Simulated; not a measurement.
# CH2Mg (triplet): B3LYP, wB97X-V over a scan of the distance C1–Mg2, 6-31G

Aim: run CH2Mg (triplet) with these functionals over a scan of the distance C1–Mg2, and hold them against the top wave-function level at the same points.

Program: an electronic-structure code, Gaussian basis. Level of theory: 6-31G, all electrons in the functionals. These are calculated values, not measurements.

To be run: B3LYP, wB97X-V, at 1.629 Å; 1.822 Å; 2.007 Å; 2.212 Å; 2.414 Å; 2.753 Å; 3.215 Å; 3.747 Å; 4.481 Å; 5.400 Å; 6.907 Å.

32 further runs of the same task are left out: 16 for a known fault of the program, 13 that didn't finish, 3 set aside as unsound or not needed. Runs told in other sessions of the task aren't counted.

## Step 1: The system

The geometry derives from a PBE0/def2-TZVP stationary point (not a proven minimum). One bond is set to the value named and the two fragments are kept rigid.

4 atoms, charge 0, spin multiplicity 3.

Atoms are counted from 1 here; the program's logs count them from 0.

Bond lengths: C1–Mg2 2.007 Å, C1–H3 1.089 Å, Mg2–H4 1.696 Å. Angles: Mg2–C1–H3 180.0°, C1–Mg2–H4 180.0°.

No dispersion term is added; wB97X-V holds VV10 nonlocal correlation. B3LYP takes the VWN-RPA correlation.

The geometry shown and the zero of energy belong to the point 2.007 Å. The yardstick, FCI, and other wave-function levels (R restricted, U unrestricted, valence and pair active spaces) come from earlier runs.

## Step 2: B3LYP, 1.629 Å

The input, in.yaml:

```yaml
crystal:
  periodic: [false, false, false]
  atoms:
    - {symbol: C, position_ang: [0.000000, 0.000000, 0.966414]}
    - {symbol: Mg, position_ang: [0.000000, 0.000000, -0.662585]}
    - {symbol: H, position_ang: [0.000000, 0.000000, 2.055199]}
    - {symbol: H, position_ang: [0.000000, 0.000000, -2.359028]}
basis:
  gaussian: {orbitals: 6-31G}
magnetization: {spin_polarized: true, initial_magnetization: 2}
hamiltonian: {xc: {name: B3LYP}}
```

Launch:

```
$ dft run in.yaml --threads 1 --pin off --events-out ev --progress --plain --max-ram 2393MiB
```

The log of the run:

```text
Functional definition: B3LYP
  name "B3LYP"
  cite "Stephens, Devlin, Chabalowski & Frisch, J. Phys. Chem. 98, 11623 (1994) doi:10.1021/j100096a001"
  cite "Becke, Phys. Rev. A 38, 3098 (1988) doi:10.1103/PhysRevA.38.3098"
  cite "Lee, Yang & Parr, Phys. Rev. B 37, 785 (1988) doi:10.1103/PhysRevB.37.785"
  cite "Vosko, Wilk & Nusair, Can. J. Phys. 58, 1200 (1980) doi:10.1139/p80-159"
  parameter a0 = 0.2
  parameter ax = 0.72
  parameter ac = 0.81
  exchange = (1 - a0 - ax)*slater_x + ax*b88_x + a0*exact_x
  correlation = (1 - ac)*vwn_rpa_c + ac*lyp_c
323 factors; integrals over basis functions are off by at most 2.4e-4 eV
mean field evaluation 1: about -6505.6228 eV, gradient 2.0e1 eV
mean field evaluation 2: about -6505.1588 eV, gradient 2.1e1 eV
mean field evaluation 4: about -6508.0578 eV, gradient 3.7e-1 eV
mean field evaluation 8: about -6508.1283 eV, gradient 2.2e-2 eV
mean field evaluation 16: about -6508.1283 eV, gradient 4.7e-5 eV
mean field -6508.12832181 eV, -239.1693044586 hartree, gradient 4.7e-5 eV, S^2 2.005187; 0 other end points of the search recorded, 0 dependent functions left out
reference -6508.12854175 eV, -239.1693125414 hartree; 11, 9 occupied and 15, 17 virtual orbitals, 323 factors
Total energy: -6508.12854175 eV, -239.1693125414 hartree
```

It took 1.1 s on 1 thread of Arm Neoverse V1, shared host.

From the report: ⟨S²⟩ of the determinant 2.005 (pure triplet: 2.00).

## Step 3: B3LYP, 1.822 Å

The input, in.yaml:

```yaml
crystal:
  periodic: [false, false, false]
  atoms:
    - {symbol: C, position_ang: [0.000000, 0.000000, 1.062915]}
    - {symbol: Mg, position_ang: [0.000000, 0.000000, -0.759086]}
    - {symbol: H, position_ang: [0.000000, 0.000000, 2.151699]}
    - {symbol: H, position_ang: [0.000000, 0.000000, -2.455528]}
basis:
  gaussian: {orbitals: 6-31G}
magnetization: {spin_polarized: true, initial_magnetization: 2}
hamiltonian: {xc: {name: B3LYP}}
```

Launched as before.

The log of the run, cut to the lines that bear on the results:

```text
Functional definition: B3LYP
  name "B3LYP"
  cite "Stephens, Devlin, Chabalowski & Frisch, J. Phys. Chem. 98, 11623 (1994) doi:10.1021/j100096a001"
  cite "Becke, Phys. Rev. A 38, 3098 (1988) doi:10.1103/PhysRevA.38.3098"
  cite "Lee, Yang & Parr, Phys. Rev. B 37, 785 (1988) doi:10.1103/PhysRevB.37.785"
  cite "Vosko, Wilk & Nusair, Can. J. Phys. 58, 1200 (1980) doi:10.1139/p80-159"
[...]
323 factors; integrals over basis functions are off by at most 2.6e-4 eV
[...]
mean field -6509.49570876 eV, -239.2195550023 hartree, gradient 7.2e-5 eV, S^2 2.006221; 0 other end points of the search recorded, 0 dependent functions left out
reference -6509.49593033 eV, -239.2195631449 hartree; 11, 9 occupied and 15, 17 virtual orbitals, 323 factors
Total energy: -6509.49593033 eV, -239.2195631449 hartree
```

Wall time 0.99 s (1 thread of Arm Neoverse V1, shared host).

From the report: ⟨S²⟩ of the determinant 2.006 (pure triplet: 2.00).

## Step 4: B3LYP, 2.007 Å

The input, in.yaml:

```yaml
crystal:
  periodic: [false, false, false]
  atoms:
    - {symbol: C, position_ang: [0.000000, 0.000000, 1.155397]}
    - {symbol: Mg, position_ang: [0.000000, 0.000000, -0.851568]}
    - {symbol: H, position_ang: [0.000000, 0.000000, 2.244181]}
    - {symbol: H, position_ang: [0.000000, 0.000000, -2.548010]}
basis:
  gaussian: {orbitals: 6-31G}
magnetization: {spin_polarized: true, initial_magnetization: 2}
hamiltonian: {xc: {name: B3LYP}}
```

The command is unchanged.

The log of the run, cut to the lines that bear on the results:

```text
Functional definition: B3LYP
  name "B3LYP"
  cite "Stephens, Devlin, Chabalowski & Frisch, J. Phys. Chem. 98, 11623 (1994) doi:10.1021/j100096a001"
  cite "Becke, Phys. Rev. A 38, 3098 (1988) doi:10.1103/PhysRevA.38.3098"
  cite "Lee, Yang & Parr, Phys. Rev. B 37, 785 (1988) doi:10.1103/PhysRevB.37.785"
  cite "Vosko, Wilk & Nusair, Can. J. Phys. 58, 1200 (1980) doi:10.1139/p80-159"
[...]
323 factors; integrals over basis functions are off by at most 2.6e-4 eV
[...]
mean field -6509.79934295 eV, -239.2307133531 hartree, gradient 1.3e-5 eV, S^2 2.007791; 0 other end points of the search recorded, 0 dependent functions left out
reference -6509.79956546 eV, -239.2307215301 hartree; 11, 9 occupied and 15, 17 virtual orbitals, 323 factors
Total energy: -6509.79956546 eV, -239.2307215301 hartree
```

Wall time 1 s (1 thread of Arm Neoverse V1, shared host).

From the report: ⟨S²⟩ of the determinant 2.008 (pure triplet: 2.00).

## Step 5: B3LYP, 2.212 Å

The input, in.yaml:

```yaml
crystal:
  periodic: [false, false, false]
  atoms:
    - {symbol: C, position_ang: [0.000000, 0.000000, 1.257914]}
    - {symbol: Mg, position_ang: [0.000000, 0.000000, -0.954085]}
    - {symbol: H, position_ang: [0.000000, 0.000000, 2.346699]}
    - {symbol: H, position_ang: [0.000000, 0.000000, -2.650528]}
basis:
  gaussian: {orbitals: 6-31G}
magnetization: {spin_polarized: true, initial_magnetization: 2}
hamiltonian: {xc: {name: B3LYP}}
```

The command is unchanged.

The log of the run, cut to the lines that bear on the results:

```text
Functional definition: B3LYP
  name "B3LYP"
  cite "Stephens, Devlin, Chabalowski & Frisch, J. Phys. Chem. 98, 11623 (1994) doi:10.1021/j100096a001"
  cite "Becke, Phys. Rev. A 38, 3098 (1988) doi:10.1103/PhysRevA.38.3098"
  cite "Lee, Yang & Parr, Phys. Rev. B 37, 785 (1988) doi:10.1103/PhysRevB.37.785"
  cite "Vosko, Wilk & Nusair, Can. J. Phys. 58, 1200 (1980) doi:10.1139/p80-159"
[...]
323 factors; integrals over basis functions are off by at most 2.6e-4 eV
[...]
mean field -6509.58482691 eV, -239.2228300338 hartree, gradient 2.7e-5 eV, S^2 2.010624; 0 other end points of the search recorded, 0 dependent functions left out
reference -6509.58504999 eV, -239.2228382320 hartree; 11, 9 occupied and 15, 17 virtual orbitals, 323 factors
Total energy: -6509.58504999 eV, -239.2228382320 hartree
```

It took 1.1 s on 1 thread of Arm Neoverse V1, shared host.

From the report: ⟨S²⟩ of the determinant 2.011 (pure triplet: 2.00).

From 2.007 Å: +0.215 eV.

## Step 6: B3LYP, 2.414 Å

The input, in.yaml:

```yaml
crystal:
  periodic: [false, false, false]
  atoms:
    - {symbol: C, position_ang: [0.000000, 0.000000, 1.358914]}
    - {symbol: Mg, position_ang: [0.000000, 0.000000, -1.055086]}
    - {symbol: H, position_ang: [0.000000, 0.000000, 2.447699]}
    - {symbol: H, position_ang: [0.000000, 0.000000, -2.751528]}
basis:
  gaussian: {orbitals: 6-31G}
magnetization: {spin_polarized: true, initial_magnetization: 2}
hamiltonian: {xc: {name: B3LYP}}
```

The command is unchanged.

The log of the run, cut to the lines that bear on the results:

```text
Functional definition: B3LYP
  name "B3LYP"
  cite "Stephens, Devlin, Chabalowski & Frisch, J. Phys. Chem. 98, 11623 (1994) doi:10.1021/j100096a001"
  cite "Becke, Phys. Rev. A 38, 3098 (1988) doi:10.1103/PhysRevA.38.3098"
  cite "Lee, Yang & Parr, Phys. Rev. B 37, 785 (1988) doi:10.1103/PhysRevB.37.785"
  cite "Vosko, Wilk & Nusair, Can. J. Phys. 58, 1200 (1980) doi:10.1139/p80-159"
[...]
323 factors; integrals over basis functions are off by at most 2.7e-4 eV
[...]
mean field -6509.11959471 eV, -239.2057330659 hartree, gradient 4.6e-5 eV, S^2 2.015498; 0 other end points of the search recorded, 0 dependent functions left out
reference -6509.11981876 eV, -239.2057412994 hartree; 11, 9 occupied and 15, 17 virtual orbitals, 323 factors
Total energy: -6509.11981876 eV, -239.2057412994 hartree
```

It took 1.4 s on 1 thread of Arm Neoverse V1, shared host.

From the report: ⟨S²⟩ of the determinant 2.015 (pure triplet: 2.00).

From 2.007 Å: +0.680 eV.

## Step 7: B3LYP, 2.753 Å

The input, in.yaml:

```yaml
crystal:
  periodic: [false, false, false]
  atoms:
    - {symbol: C, position_ang: [0.000000, 0.000000, -1.528414]}
    - {symbol: Mg, position_ang: [0.000000, 0.000000, 1.224585]}
    - {symbol: H, position_ang: [0.000000, 0.000000, -2.617198]}
    - {symbol: H, position_ang: [0.000000, 0.000000, 2.921027]}
basis:
  gaussian: {orbitals: 6-31G}
magnetization: {spin_polarized: true, initial_magnetization: 2}
hamiltonian: {xc: {name: B3LYP}}
```

Same command.

The log of the run, cut to the lines that bear on the results:

```text
Functional definition: B3LYP
  name "B3LYP"
  cite "Stephens, Devlin, Chabalowski & Frisch, J. Phys. Chem. 98, 11623 (1994) doi:10.1021/j100096a001"
  cite "Becke, Phys. Rev. A 38, 3098 (1988) doi:10.1103/PhysRevA.38.3098"
  cite "Lee, Yang & Parr, Phys. Rev. B 37, 785 (1988) doi:10.1103/PhysRevB.37.785"
  cite "Vosko, Wilk & Nusair, Can. J. Phys. 58, 1200 (1980) doi:10.1139/p80-159"
[...]
323 factors; integrals over basis functions are off by at most 3.0e-4 eV
[...]
mean field -6508.18435854 eV, -239.1713637707 hartree, gradient 3.5e-5 eV, S^2 2.035203; 0 other end points of the search recorded, 0 dependent functions left out
reference -6508.18458507 eV, -239.1713720955 hartree; 11, 9 occupied and 15, 17 virtual orbitals, 323 factors
Total energy: -6508.18458507 eV, -239.1713720955 hartree
```

It took 1.2 s on 1 thread of Arm Neoverse V1, shared host.

From the report: ⟨S²⟩ of the determinant 2.035 (pure triplet: 2.00).

From 2.007 Å: +1.615 eV.

## Step 8: B3LYP, 3.215 Å

The input, in.yaml:

```yaml
crystal:
  periodic: [false, false, false]
  atoms:
    - {symbol: C, position_ang: [0.000000, 0.000000, 1.759414]}
    - {symbol: Mg, position_ang: [0.000000, 0.000000, -1.455585]}
    - {symbol: H, position_ang: [0.000000, 0.000000, 2.848198]}
    - {symbol: H, position_ang: [0.000000, 0.000000, -3.152027]}
basis:
  gaussian: {orbitals: 6-31G}
magnetization: {spin_polarized: true, initial_magnetization: 2}
hamiltonian: {xc: {name: B3LYP}}
```

The command is unchanged.

The log of the run, cut to the lines that bear on the results:

```text
Functional definition: B3LYP
  name "B3LYP"
  cite "Stephens, Devlin, Chabalowski & Frisch, J. Phys. Chem. 98, 11623 (1994) doi:10.1021/j100096a001"
  cite "Becke, Phys. Rev. A 38, 3098 (1988) doi:10.1103/PhysRevA.38.3098"
  cite "Lee, Yang & Parr, Phys. Rev. B 37, 785 (1988) doi:10.1103/PhysRevB.37.785"
  cite "Vosko, Wilk & Nusair, Can. J. Phys. 58, 1200 (1980) doi:10.1139/p80-159"
[...]
323 factors; integrals over basis functions are off by at most 3.0e-4 eV
[...]
mean field -6507.04617564 eV, -239.1295363206 hartree, gradient 2.9e-5 eV, S^2 2.156119; 5 other end points of the search recorded, 0 dependent functions left out
reference -6507.04640340 eV, -239.1295446905 hartree; 11, 9 occupied and 15, 17 virtual orbitals, 323 factors
Total energy: -6507.04640340 eV, -239.1295446905 hartree
```

It took 2.7 s on 1 thread of Arm Neoverse V1, shared host.

From the report: ⟨S²⟩ of the determinant 2.156 (pure triplet: 2.00).

From 2.007 Å: +2.753 eV.

## Step 9: B3LYP, 3.747 Å

The input, in.yaml:

```yaml
crystal:
  periodic: [false, false, false]
  atoms:
    - {symbol: C, position_ang: [0.000000, 0.000000, 2.025415]}
    - {symbol: Mg, position_ang: [0.000000, 0.000000, -1.721586]}
    - {symbol: H, position_ang: [0.000000, 0.000000, 3.114199]}
    - {symbol: H, position_ang: [0.000000, 0.000000, -3.418028]}
basis:
  gaussian: {orbitals: 6-31G}
magnetization: {spin_polarized: true, initial_magnetization: 2}
hamiltonian: {xc: {name: B3LYP}}
```

Launched as before.

The log of the run, cut to the lines that bear on the results:

```text
Functional definition: B3LYP
  name "B3LYP"
  cite "Stephens, Devlin, Chabalowski & Frisch, J. Phys. Chem. 98, 11623 (1994) doi:10.1021/j100096a001"
  cite "Becke, Phys. Rev. A 38, 3098 (1988) doi:10.1103/PhysRevA.38.3098"
  cite "Lee, Yang & Parr, Phys. Rev. B 37, 785 (1988) doi:10.1103/PhysRevB.37.785"
  cite "Vosko, Wilk & Nusair, Can. J. Phys. 58, 1200 (1980) doi:10.1139/p80-159"
[...]
323 factors; integrals over basis functions are off by at most 3.1e-4 eV
[...]
mean field -6506.28619599 eV, -239.1016075836 hartree, gradient 3.4e-5 eV, S^2 2.073976; 7 other end points of the search recorded, 0 dependent functions left out
reference -6506.28643793 eV, -239.1016164748 hartree; 11, 9 occupied and 15, 17 virtual orbitals, 323 factors
Total energy: -6506.28643793 eV, -239.1016164748 hartree
```

Run time: 2.8 s. Hardware: 1 thread of Arm Neoverse V1, shared host.

From the report: ⟨S²⟩ of the determinant 2.074 (pure triplet: 2.00).

From 2.007 Å: +3.513 eV.

## Step 10: B3LYP, 4.481 Å

The input, in.yaml:

```yaml
crystal:
  periodic: [false, false, false]
  atoms:
    - {symbol: C, position_ang: [0.000000, 0.000000, 2.392414]}
    - {symbol: Mg, position_ang: [0.000000, 0.000000, -2.088585]}
    - {symbol: H, position_ang: [0.000000, 0.000000, 3.481198]}
    - {symbol: H, position_ang: [0.000000, 0.000000, -3.785028]}
basis:
  gaussian: {orbitals: 6-31G}
magnetization: {spin_polarized: true, initial_magnetization: 2}
hamiltonian: {xc: {name: B3LYP}}
```

Same command.

The log of the run, cut to the lines that bear on the results:

```text
Functional definition: B3LYP
  name "B3LYP"
  cite "Stephens, Devlin, Chabalowski & Frisch, J. Phys. Chem. 98, 11623 (1994) doi:10.1021/j100096a001"
  cite "Becke, Phys. Rev. A 38, 3098 (1988) doi:10.1103/PhysRevA.38.3098"
  cite "Lee, Yang & Parr, Phys. Rev. B 37, 785 (1988) doi:10.1103/PhysRevB.37.785"
  cite "Vosko, Wilk & Nusair, Can. J. Phys. 58, 1200 (1980) doi:10.1139/p80-159"
[...]
323 factors; integrals over basis functions are off by at most 3.2e-4 eV
[...]
mean field -6505.72365047 eV, -239.0809344167 hartree, gradient 8.7e-5 eV, S^2 2.764548; 0 other end points of the search recorded, 0 dependent functions left out
reference -6505.72390510 eV, -239.0809437743 hartree; 11, 9 occupied and 15, 17 virtual orbitals, 323 factors
Total energy: -6505.72390510 eV, -239.0809437743 hartree
```

Wall time 1.1 s (1 thread of Arm Neoverse V1, shared host).

From the report: ⟨S²⟩ of the determinant 2.765 (pure triplet: 2.00). The determinant of B3LYP (⟨S²⟩ 2.76) is far from a pure spin state, so its energy mixes those of several spin states; that is harmless only where they are near-degenerate.

From 2.007 Å: +4.076 eV.

## Step 11: B3LYP, 5.400 Å

The input, in.yaml:

```yaml
crystal:
  periodic: [false, false, false]
  atoms:
    - {symbol: C, position_ang: [0.000000, 0.000000, 2.851915]}
    - {symbol: Mg, position_ang: [0.000000, 0.000000, -2.548086]}
    - {symbol: H, position_ang: [0.000000, 0.000000, 3.940699]}
    - {symbol: H, position_ang: [0.000000, 0.000000, -4.244528]}
basis:
  gaussian: {orbitals: 6-31G}
magnetization: {spin_polarized: true, initial_magnetization: 2}
hamiltonian: {xc: {name: B3LYP}}
```

Same command.

The log of the run, cut to the lines that bear on the results:

```text
Functional definition: B3LYP
  name "B3LYP"
  cite "Stephens, Devlin, Chabalowski & Frisch, J. Phys. Chem. 98, 11623 (1994) doi:10.1021/j100096a001"
  cite "Becke, Phys. Rev. A 38, 3098 (1988) doi:10.1103/PhysRevA.38.3098"
  cite "Lee, Yang & Parr, Phys. Rev. B 37, 785 (1988) doi:10.1103/PhysRevB.37.785"
  cite "Vosko, Wilk & Nusair, Can. J. Phys. 58, 1200 (1980) doi:10.1139/p80-159"
[...]
323 factors; integrals over basis functions are off by at most 3.2e-4 eV
[...]
mean field -6505.50908613 eV, -239.0730493227 hartree, gradient 1.8e-5 eV, S^2 2.907082; 0 other end points of the search recorded, 0 dependent functions left out
reference -6505.50935263 eV, -239.0730591164 hartree; 11, 9 occupied and 15, 17 virtual orbitals, 323 factors
Total energy: -6505.50935263 eV, -239.0730591164 hartree
```

Wall time 1.2 s (1 thread of Arm Neoverse V1, shared host).

From the report: ⟨S²⟩ of the determinant 2.907 (pure triplet: 2.00). The determinant of B3LYP (⟨S²⟩ 2.91) is far from a pure spin state, so its energy mixes those of several spin states; that is harmless only where they are near-degenerate.

From 2.007 Å: +4.290 eV.

## Step 12: B3LYP, 6.907 Å

The input, in.yaml:

```yaml
crystal:
  periodic: [false, false, false]
  atoms:
    - {symbol: C, position_ang: [0.000000, 0.000000, 3.605415]}
    - {symbol: Mg, position_ang: [0.000000, 0.000000, -3.301586]}
    - {symbol: H, position_ang: [0.000000, 0.000000, 4.694199]}
    - {symbol: H, position_ang: [0.000000, 0.000000, -4.998028]}
basis:
  gaussian: {orbitals: 6-31G}
magnetization: {spin_polarized: true, initial_magnetization: 2}
hamiltonian: {xc: {name: B3LYP}}
```

Launched as before.

The log of the run, cut to the lines that bear on the results:

```text
Functional definition: B3LYP
  name "B3LYP"
  cite "Stephens, Devlin, Chabalowski & Frisch, J. Phys. Chem. 98, 11623 (1994) doi:10.1021/j100096a001"
  cite "Becke, Phys. Rev. A 38, 3098 (1988) doi:10.1103/PhysRevA.38.3098"
  cite "Lee, Yang & Parr, Phys. Rev. B 37, 785 (1988) doi:10.1103/PhysRevB.37.785"
  cite "Vosko, Wilk & Nusair, Can. J. Phys. 58, 1200 (1980) doi:10.1139/p80-159"
[...]
323 factors; integrals over basis functions are off by at most 3.2e-4 eV
[...]
mean field -6505.44020481 eV, -239.0705179812 hartree, gradient 1.2e-5 eV, S^2 2.995097; 2 other end points of the search recorded, 0 dependent functions left out
reference -6505.44049431 eV, -239.0705286200 hartree; 11, 9 occupied and 15, 17 virtual orbitals, 323 factors
Total energy: -6505.44049431 eV, -239.0705286200 hartree
```

Wall time 1.3 s (1 thread of Arm Neoverse V1, shared host).

From the report: ⟨S²⟩ of the determinant 2.995 (pure triplet: 2.00). The determinant of B3LYP (⟨S²⟩ 3.00) is far from a pure spin state, so its energy mixes those of several spin states; that is harmless only where they are near-degenerate.

From 2.007 Å: +4.359 eV.

## Step 13: wB97X-V, 1.629 Å

The input, in.yaml:

```yaml
crystal:
  periodic: [false, false, false]
  atoms:
    - {symbol: C, position_ang: [0.000000, 0.000000, 0.966414]}
    - {symbol: Mg, position_ang: [0.000000, 0.000000, -0.662585]}
    - {symbol: H, position_ang: [0.000000, 0.000000, 2.055199]}
    - {symbol: H, position_ang: [0.000000, 0.000000, -2.359028]}
basis:
  gaussian: {orbitals: 6-31G}
magnetization: {spin_polarized: true, initial_magnetization: 2}
hamiltonian: {xc: {name: wB97X-V}}
```

The command is unchanged.

The log of the run, cut to the lines that bear on the results:

```text
Functional definition: wB97X-V
  name "wB97X-V"
  cite "Mardirossian & Head-Gordon, Phys. Chem. Chem. Phys. 16, 9904 (2014) doi:10.1039/C3CP54374A"
  cite "Becke, J. Chem. Phys. 107, 8554 (1997) doi:10.1063/1.475007"
  cite "Vydrov & Van Voorhis, J. Chem. Phys. 133, 244103 (2010) doi:10.1063/1.3521275"
[...]
      + integral(e_c_pw_opposite_spin*poly(b97_u_opposite, cos0, cos1)) + vv10(b, c)
323 factors; integrals over basis functions are off by at most 2.4e-4 eV
129 factors; integrals over basis functions are off by at most 3.2e-5 eV
[...]
mean field -6506.01166118 eV, -239.0915186152 hartree, gradient 3.0e-5 eV, S^2 2.004614; 0 other end points of the search recorded, 0 dependent functions left out
reference -6506.01166064 eV, -239.0915185956 hartree; 11, 9 occupied and 15, 17 virtual orbitals, 323 factors
Total energy: -6506.01166064 eV, -239.0915185956 hartree
```

Run time: 4.8 s. Hardware: 1 thread of Arm Neoverse V1, shared host.

From the report: ⟨S²⟩ of the determinant 2.005 (pure triplet: 2.00).

## Step 14: wB97X-V, 1.822 Å

The input, in.yaml:

```yaml
crystal:
  periodic: [false, false, false]
  atoms:
    - {symbol: C, position_ang: [0.000000, 0.000000, 1.062915]}
    - {symbol: Mg, position_ang: [0.000000, 0.000000, -0.759086]}
    - {symbol: H, position_ang: [0.000000, 0.000000, 2.151699]}
    - {symbol: H, position_ang: [0.000000, 0.000000, -2.455528]}
basis:
  gaussian: {orbitals: 6-31G}
magnetization: {spin_polarized: true, initial_magnetization: 2}
hamiltonian: {xc: {name: wB97X-V}}
```

Launched as before.

The log of the run, cut to the lines that bear on the results:

```text
Functional definition: wB97X-V
  name "wB97X-V"
  cite "Mardirossian & Head-Gordon, Phys. Chem. Chem. Phys. 16, 9904 (2014) doi:10.1039/C3CP54374A"
  cite "Becke, J. Chem. Phys. 107, 8554 (1997) doi:10.1063/1.475007"
  cite "Vydrov & Van Voorhis, J. Chem. Phys. 133, 244103 (2010) doi:10.1063/1.3521275"
[...]
      + integral(e_c_pw_opposite_spin*poly(b97_u_opposite, cos0, cos1)) + vv10(b, c)
323 factors; integrals over basis functions are off by at most 2.6e-4 eV
129 factors; integrals over basis functions are off by at most 3.5e-5 eV
[...]
mean field -6507.41017506 eV, -239.1429130525 hartree, gradient 3.2e-5 eV, S^2 2.005637; 0 other end points of the search recorded, 0 dependent functions left out
reference -6507.41017480 eV, -239.1429130428 hartree; 11, 9 occupied and 15, 17 virtual orbitals, 323 factors
Total energy: -6507.41017480 eV, -239.1429130428 hartree
```

Wall time 4.7 s (1 thread of Arm Neoverse V1, shared host).

From the report: ⟨S²⟩ of the determinant 2.006 (pure triplet: 2.00).

[end of part 1 of 2]
